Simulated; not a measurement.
System: rock-salt CaTe. Method: HSE06-D3(BJ) (plane waves, PAW).

Settings: plane-wave cutoff 460 eV, 8×8×8 k mesh, Fermi–Dirac smearing 0.01 eV, scalar-relativistic PAW data made under PBE.

Pressure at four volumes; x = ln(V/30.329 Å³). One pressure is withheld.

```csv
V (Å³/atom),x,P (GPa)
28.813,-0.0513,2.75
30.329,0.0000,0.15
31.298,0.0314,-1.19
31.846,0.0488,?
```

Q: Pass a parabola P(x) through the three rows shown, estimate the bulk modulus and its pressure derivative near zero pressure, and predict the withheld pressure.

A: Slopes between the rows: (0.15 − (2.75))/(0.0000 − (-0.0513)) = -50.68 and (-1.19 − (0.15))/(0.0314 − (0.0000)) = -42.68 GPa. Their difference over the span 0.0827 is c = 8.00/0.0827 = 96.7 GPa, so P(x) = 2.75 + (-50.68)(x − (-0.0513)) + 96.7 (x − (-0.0513))(x − (0.0000)). At the middle row B = −dP/dx = −[-50.68 + 96.7 × 0.0513] = 45.7 GPa, and B′ = dB/dP = 2c/B = 4.2. At x = 0.0488 the parabola gives -1.85 GPa; the run gives -1.87 GPa. The Birch–Murnaghan fit to the energies at all volumes has B0 = 45.0 GPa and B′ = 4.0.

Measured, for comparison: bulk modulus 41.8 GPa (temperature not stated, not corrected to a static lattice; as tabulated in Roshan et al. (2021), arXiv:2110.13857). Computed (rounded) less measured: bulk modulus +8 %. A static lattice is as a rule a little smaller and stiffer than an uncorrected measurement, which narrows the difference in the bulk modulus and would widen misses of the other sign.

Spin–orbit coupling is not included.
